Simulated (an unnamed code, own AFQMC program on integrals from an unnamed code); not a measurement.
# BSiH₃ (singlet): quantum Monte Carlo beside coupled cluster at distance Si1–B2 = 2.011 Å, cc-pVDZ, part 2 of 2

unnamed code, Gaussian basis, and an in-house AFQMC program on its integrals; all values are calculated; cc-pVDZ, frozen cores. The steps go on from the part before.

## (14) UHF

File in.yaml:

```yaml
crystal:
  periodic: [false, false, false]
  atoms:
    - {symbol: Si, position_ang: [0.000000, 0.000000, 0.558741]}
    - {symbol: B, position_ang: [0.000000, 0.000000, -1.452259]}
    - {symbol: H, position_ang: [0.000000, 1.265985, 1.319712]}
    - {symbol: H, position_ang: [0.000000, -1.265985, 1.319712]}
    - {symbol: H, position_ang: [0.000000, 0.000000, -2.631634]}
basis:
  gaussian: {orbitals: cc-pVDZ}
magnetization: {spin_polarized: true, initial_magnetization: 0}
hamiltonian: {xc: hf}
output: {orbitals: {seedname: orbitals}}
```

The run is started by

```bash
dft run in.yaml --threads 1 --pin off --events-out ev --progress --plain --max-ram 1382MiB
```

Output:

```text
Functional definition: HF
  name "HF"
  cite "Fock, Z. Phys. 61, 126 (1930) doi:10.1007/BF01340294"
  parent pbe
  exchange = exact_x
  correlation = 0
446 factors; integrals over basis functions are off by at most 1.2e-3 eV
mean field evaluation 1: about -8576.5632 eV, gradient 9.2e0 eV
mean field evaluation 2: about -8576.5910 eV, gradient 9.2e0 eV
mean field evaluation 4: about -8577.7199 eV, gradient 1.3e0 eV
mean field evaluation 8: about -8577.7490 eV, gradient 2.7e-3 eV
mean field evaluation 16: about -8577.7518 eV, gradient 4.2e-1 eV
mean field evaluation 32: about -8577.7536 eV, gradient 6.9e-3 eV
mean field evaluation 64: about -8577.9726 eV, gradient 9.2e-2 eV
mean field evaluation 96: about -8577.9854 eV, gradient 5.7e-2 eV
mean field evaluation 128: about -8577.7490 eV, gradient 1.8e-3 eV
mean field -8577.98787874 eV, -315.2352401745 hartree, gradient 5.7e-6 eV, S^2 0.546035; 7 other end points of the search recorded, 0 dependent functions left out
reference -8577.98787874 eV, -315.2352401745 hartree; 11, 11 occupied and 36, 36 virtual orbitals, 446 factors
Total energy: -8577.98787874 eV, -315.2352401745 hartree
```

Wall time 1 s (1 thread of Intel Xeon 6975P-C (Granite Rapids), shared host).

From the report: ⟨S²⟩ of the determinant 0.546 (pure singlet: 0.00). The determinant is far from a pure spin state, so its energy mixes those of several spin states (harmless only where they are near-degenerate, as at dissociation).

## (15) CCSD(T) on UHF

Edit in.yaml of step 14 so:

```diff
@@ -11,3 +11,2 @@
 magnetization: {spin_polarized: true, initial_magnetization: 0}
-hamiltonian: {xc: hf}
-output: {orbitals: {seedname: orbitals}}
+correlation: {method: ccsd_t, electrons: outside_noble_gas, hamiltonian_folder: ham}
```

The command is unchanged.

Output, cut to the lines that bear on the results:

```text
Functional definition: HF
  name "HF"
  cite "Fock, Z. Phys. 61, 126 (1930) doi:10.1007/BF01340294"
  parent pbe
[...]
446 factors; integrals over basis functions are off by at most 1.2e-3 eV
[...]
mean field -8577.98787874 eV, -315.2352401745 hartree, gradient 1.2e-8 eV, S^2 0.546034; 11 other end points of the search recorded, 0 dependent functions left out
determinant -8577.98787874 eV, -315.2352401745 hartree, with singles and doubles -8583.57521144 eV, -315.4405708641 hartree
determinant -8577.87971145 eV, -315.2312651000 hartree, with singles and doubles -8582.93973827 eV, -315.4172176560 hartree
determinant -8577.74902919 eV, -315.2264626155 hartree, with singles and doubles -8583.62537497 eV, -315.4424143401 hartree
6 core orbitals not correlated: weight in the atoms' cores, before any rotation towards them, 1.000 or more for the frozen orbitals, at most 0.000 for the correlated occupied ones
reference -8577.98787874 eV, -315.2352401745 hartree; 5, 5 occupied and 36, 36 virtual orbitals, 446 factors
second order -4.22308045 eV of doubles, -0.00000000 eV of singles
cycle   1  -5.58852156 eV  change   -1.2e-3 eV  update   4.4e-3
[...]
cycle   9  -5.60049247 eV  change   -4.7e-7 eV  update   9.9e-6
perturbative correction -0.22909928 eV, -0.0084192431 hartree
Total energy: -8583.81747048 eV, -315.4494737197 hartree
```

Wall time 4 s (1 thread of Intel Xeon 6975P-C (Granite Rapids), shared host).

From the report: ⟨S²⟩ of the determinant 0.546 (pure singlet: 0.00); correlation -5.8296 eV; T1 0.081; largest double amplitude 0.21. The determinant is far from a pure spin state, so its energy mixes those of several spin states (harmless only where they are near-degenerate, as at dissociation).

This run also writes the integrals to the folder ham.

## (16) CCSDT(Q) on UHF

Edit in.yaml of step 15 so:

```diff
@@ -11,2 +11,2 @@
 magnetization: {spin_polarized: true, initial_magnetization: 0}
-correlation: {method: ccsd_t, electrons: outside_noble_gas, hamiltonian_folder: ham}
+correlation: {method: ccsdt_q, electrons: outside_noble_gas}
```

The command is unchanged.

Output, cut to the lines that bear on the results:

```text
Functional definition: HF
  name "HF"
  cite "Fock, Z. Phys. 61, 126 (1930) doi:10.1007/BF01340294"
  parent pbe
[...]
866 factors; integrals over basis functions are off by at most 2.2e-7 eV
[...]
mean field -8577.98790262 eV, -315.2352410523 hartree, gradient 3.5e-6 eV, S^2 0.546037; 11 other end points of the search recorded, 0 dependent functions left out
determinant -8577.98790262 eV, -315.2352410523 hartree, with singles and doubles -8583.57521829 eV, -315.4405711159 hartree
determinant -8577.87973687 eV, -315.2312660342 hartree, with singles and doubles -8582.93974841 eV, -315.4172180285 hartree
determinant -8577.74904913 eV, -315.2264633484 hartree, with singles and doubles -8583.62538171 eV, -315.4424145878 hartree
6 core orbitals not correlated: weight in the atoms' cores, before any rotation towards them, 1.000 or more for the frozen orbitals, at most 0.000 for the correlated occupied ones
reference -8577.98790262 eV, -315.2352410523 hartree; 5, 5 occupied and 36, 36 virtual orbitals, 866 factors
second order -4.22310320 eV of doubles, -0.00000000 eV of singles
cycle   1  -4.98757589 eV  change   -7.6e-1 eV  update   9.4e-2
[...]
cycle  22  -5.91120634 eV  change   -7.0e-8 eV  update   2.0e-7
perturbative correction -0.02067324 eV, -0.0007597277 hartree
Total energy: -8583.91978220 eV, -315.4532336061 hartree
```

Run time: 36 s. Hardware: 1 thread of Intel Xeon 6975P-C (Granite Rapids), shared host; peak memory 0.5 GiB.

From the report: ⟨S²⟩ of the determinant 0.546 (pure singlet: 0.00); correlation -5.9319 eV; T1 0.098; largest double amplitude 0.27. The determinant is far from a pure spin state, so its energy mixes those of several spin states (harmless only where they are near-degenerate, as at dissociation).

## (17) Phaseless AFQMC, CISD trial on UHF

It reads the integrals that the CCSD(T) run on this determinant wrote.

The run is started by

```bash
afqmc ham --method phaseless --trial cisd --walkers 60 --populations 1 --least-time 40 --time-step 0.005 --steps-per-block 50 --equilibration-blocks 28 --max-blocks 300 --target-error 0.00038 --factor-cut 1e-05 --start spin_pure --seed 9993 --release-times 0.24,0.51,0.99,1.62,2.4 --release-step 0.03 --release-every 4 --taylor-order 6
```

Output:

```text
orbitals 41  electrons 5 5  factors 311 of 446
reference energy -315.23524017 Eh
CCSD correlation -0.20581381 Eh in 13 cycles, weight of the determinant in the CISD state 0.7376
energy of the start -315.409033 Eh
 block  time / (1/Eh)  mean weight  energy / Eh
     1     0.250  0.9991  -315.420383
     2     0.500  1.0001  -315.427189
     3     0.750  0.9994  -315.431266
     4     1.000  1.0000  -315.436130
     5     1.250  0.9991  -315.435903
     6     1.500  1.0013  -315.444548
     7     1.750  1.0020  -315.448990
     8     2.000  0.9988  -315.446955
     9     2.250  0.9994  -315.443990
    10     2.500  0.9991  -315.444707
    17     4.250  0.9998  -315.447088
    25     6.250  0.9996  -315.461337
    33     8.250  1.0013  -315.446352
    41    10.250  1.0006  -315.452910
    49    12.250  0.9981  -315.448828
    57    14.250  0.9973  -315.447024
    65    16.250  0.9998  -315.454397
    73    18.250  1.0005  -315.450142
    81    20.250  1.0001  -315.447867
    89    22.250  0.9995  -315.447990
    97    24.250  0.9984  -315.446806
   105    26.250  0.9991  -315.453649
   113    28.250  1.0008  -315.446270
   121    30.250  1.0007  -315.457440
   129    32.250  1.0019  -315.446481
   137    34.250  0.9998  -315.453683
   145    36.250  1.0006  -315.452621
   153    38.250  1.0002  -315.448889
   161    40.250  0.9982  -315.455043
   169    42.250  0.9994  -315.446841
   177    44.250  1.0007  -315.467072
   185    46.250  1.0013  -315.452504
   193    48.250  1.0013  -315.451153
   201    50.250  0.9988  -315.453427
   209    52.250  0.9979  -315.457357
   217    54.250  0.9989  -315.448194
   225    56.250  0.9974  -315.455753
   233    58.250  0.9965  -315.458621
   241    60.250  1.0000  -315.441774
   249    62.250  1.0007  -315.449432
   257    64.250  0.9989  -315.440938
   265    66.250  1.0003  -315.450718
   273    68.250  0.9992  -315.447641
   281    70.250  1.0010  -315.450253
   289    72.250  1.0011  -315.455552
   297    74.250  0.9993  -315.447746
   305    76.250  1.0002  -315.452834
   313    78.250  0.9995  -315.457087
   321    80.250  1.0010  -315.445872
blocks merged  error / Eh  count
     1  0.000288  300
     2  0.000361  150
     4  0.000412  75
     8  0.000499  37
    16  0.000567  18
    32  0.000585  9
released: time / (1/Eh)  energy / Eh  error  mean overlap
  0.24  -315.452461  0.000656  0.9971
  0.51  -315.453278  0.000648  0.9927
  0.99  -315.453526  0.000714  0.9739
  1.62  -315.454454  0.000811  0.9627
  2.40  -315.453620  0.000908  0.9650
energy -315.452193 +/- 0.000567 Eh
```

Hardware: 1 thread of Intel Xeon 6975P-C (Granite Rapids), shared host.

Energy -8583.8915 ± 0.0154 eV. Caveats: constraint bias not in the error.

## (18) Phaseless AFQMC, single-determinant trial on UHF

It reads the integrals that the CCSD(T) run on this determinant wrote.

The run is started by

```bash
afqmc ham --method phaseless --trial hf --walkers 120 --populations 1 --least-time 40 --time-step 0.005 --steps-per-block 20 --equilibration-blocks 112 --max-blocks 600 --target-error 0.00114 --factor-cut 1e-05 --start spin_pure --seed 5060 --taylor-order 6
```

Output:

```text
orbitals 41  electrons 5 5  factors 311 of 446
reference energy -315.23524017 Eh
CCSD correlation -0.20581381 Eh in 13 cycles, weight of the determinant in the CISD state 0.7376
energy of the start -315.244575 Eh
 block  time / (1/Eh)  mean weight  energy / Eh
     1     0.100  0.9992  -315.278370
     2     0.200  0.9986  -315.306346
     3     0.300  1.0023  -315.322329
     4     0.400  1.0023  -315.343449
     5     0.500  1.0028  -315.358512
     6     0.600  1.0006  -315.368891
     7     0.700  1.0010  -315.373763
     8     0.800  1.0004  -315.377923
     9     0.900  1.0022  -315.389110
    10     1.000  1.0000  -315.397252
    18     1.800  1.0001  -315.422835
    35     3.500  0.9994  -315.442541
    52     5.200  1.0008  -315.458521
    69     6.900  1.0000  -315.445512
    86     8.600  0.9999  -315.451358
   103    10.300  1.0000  -315.473668
   120    12.000  1.0000  -315.454424
   137    13.700  1.0001  -315.449748
   154    15.400  0.9991  -315.455488
   171    17.100  0.9998  -315.461680
   188    18.800  1.0029  -315.449751
   205    20.500  0.9996  -315.468541
   222    22.200  1.0004  -315.469739
   239    23.900  1.0000  -315.439718
   256    25.600  1.0003  -315.436982
   273    27.300  1.0011  -315.453700
   290    29.000  0.9996  -315.434646
   307    30.700  1.0020  -315.468963
   324    32.400  0.9991  -315.464794
   341    34.100  0.9990  -315.437613
   358    35.800  1.0008  -315.471208
   375    37.500  0.9951  -315.454050
   392    39.200  1.0013  -315.449366
   409    40.900  1.0004  -315.461642
   426    42.600  1.0014  -315.461382
   443    44.300  0.9989  -315.462415
   460    46.000  0.9991  -315.439271
   477    47.700  0.9999  -315.440172
   494    49.400  1.0010  -315.461434
   511    51.100  1.0003  -315.452416
   528    52.800  1.0000  -315.441563
   545    54.500  0.9999  -315.458247
   562    56.200  0.9996  -315.444758
   579    57.900  1.0019  -315.456785
   596    59.600  1.0007  -315.461039
   613    61.300  0.9999  -315.447901
   630    63.000  1.0025  -315.449883
   647    64.700  0.9988  -315.438322
   664    66.400  1.0004  -315.480176
   681    68.100  0.9999  -315.441730
   698    69.800  1.0001  -315.450081
blocks merged  error / Eh  count
     1  0.000516  600
     2  0.000698  300
     4  0.000927  150
     8  0.001203  75
    16  0.001371  37
    32  0.001523  18
    64  0.001373  9
energy -315.454442 +/- 0.001523 Eh
```

Energy -8583.9527 ± 0.0415 eV. Caveats: constraint bias not in the error.

## (19) Free-projection AFQMC, CISD trial on UHF

It reads the integrals that the CCSD(T) run on this determinant wrote.

The run is started by

```bash
afqmc ham --method free --trial cisd --walkers 60 --time-step 0.03 --max-blocks 80 --target-error 0.00038 --factor-cut 1e-05 --seed 5378 --times 0,0.21,0.42,0.81,1.2,1.8,2.4,3 --taylor-order 8
```

Output:

```text
orbitals 41  electrons 5 5  factors 311 of 446
reference energy -315.23524017 Eh
CCSD correlation -0.20581381 Eh in 13 cycles, weight of the determinant in the CISD state 0.7376
repeat  energy at the last time / Eh  error
    10  -315.449498  0.001897
    20  -315.448632  0.001460
    30  -315.450106  0.001267
    40  -315.450654  0.001037
    50  -315.451191  0.000913
    60  -315.451469  0.000795
    70  -315.451644  0.000770
    80  -315.451736  0.000712
time / (1/Eh)  energy / Eh  error  mean overlap
  0.00  -315.441280  0.000303  1.3580
  0.21  -315.444689  0.000265  1.3583
  0.42  -315.446522  0.000312  1.3685
  0.81  -315.448653  0.000376  1.3697
  1.20  -315.450078  0.000422  1.3855
  1.80  -315.451715  0.000517  1.3752
  2.40  -315.451429  0.000649  1.3938
  3.00  -315.451736  0.000712  1.3925
energy -315.451736 +/- 0.000712 Eh
```

Energy -8583.8790 ± 0.0194 eV. Caveats: remainder of the start not in the error; start is not spin pure; error above the target.

## (20) AFQMC on the ladder

On the RHF determinant, counted from CCSDT(Q) (a yardstick, not exact):

| level | energy (eV) | from CCSDT(Q) (meV) | statistical error (meV) |
| --- | --- | --- | --- |
| HF | -8577.7490 | +6169.2 |  |
| MP2 | -8582.5431 | +1375.1 |  |
| CCSD | -8583.6255 | +292.7 |  |
| CCSD(T) | -8583.8617 | +56.6 |  |
| CCSDT(Q) | -8583.9182 | 0.0 |  |
| Phaseless AFQMC, CISD trial, step 0.005, 60 walkers | -8583.8858 | +32.5 | 15.2 |
| Free-projection AFQMC, CISD trial, step 0.05, 50 walkers | -8583.9250 | -6.8 | 18.1 |

On the UHF determinant, counted from CCSDT(Q) (a yardstick, not exact):

| level | energy (eV) | from CCSDT(Q) (meV) | statistical error (meV) |
| --- | --- | --- | --- |
| HF | -8577.9879 | +5931.9 |  |
| MP2 | -8582.2110 | +1708.8 |  |
| CCSD | -8583.5884 | +331.4 |  |
| CCSD(T) | -8583.8175 | +102.3 |  |
| CCSDT(Q) | -8583.9198 | 0.0 |  |
| Phaseless AFQMC, CISD trial, step 0.005, 60 walkers | -8583.8915 | +28.3 | 15.4 |
| Phaseless AFQMC, single-determinant trial, step 0.005, 120 walkers | -8583.9527 | -32.9 | 41.5 |
| Free-projection AFQMC, CISD trial, step 0.03, 60 walkers | -8583.8790 | +40.8 | 19.4 |

The functionals' totals stand on their own zeros and serve differences with other points: PBE -8593.512 eV; r2SCAN -8597.618 eV; PBE0 -8594.460 eV; B3LYP -8599.668 eV; wB97M-V -8597.594 eV; B2PLYP -8594.413 eV.

## (21) Outcome

This closing draws on all 2 parts.

```
                                                      quantity             value
                                  CCSD(T) on RHF from CCSDT(Q)         +56.6 meV
              Phaseless AFQMC, CISD trial on RHF from CCSDT(Q)  +32.5 ± 15.2 meV
                                  CCSD(T) on UHF from CCSDT(Q)        +102.3 meV
              Phaseless AFQMC, CISD trial on UHF from CCSDT(Q)  +28.3 ± 15.4 meV
Phaseless AFQMC, single-determinant trial on UHF from CCSDT(Q)  -32.9 ± 41.5 meV
        Free-projection AFQMC, CISD trial on UHF from CCSDT(Q)  +40.8 ± 19.4 meV
```

What this shows: On RHF the phaseless walk with the CISD trial lies +32.5 meV from CCSDT(Q), within three error bars. On UHF the phaseless walk with the CISD trial lies +28.3 meV from CCSDT(Q), within three error bars. Free projection has no constraint; at the last time it gives +40.8 ± 19.4 meV, and from a start that isn't spin pure other spins can mix in. Error bars are statistical and leave out the constraint, the time step and what remains of the start.
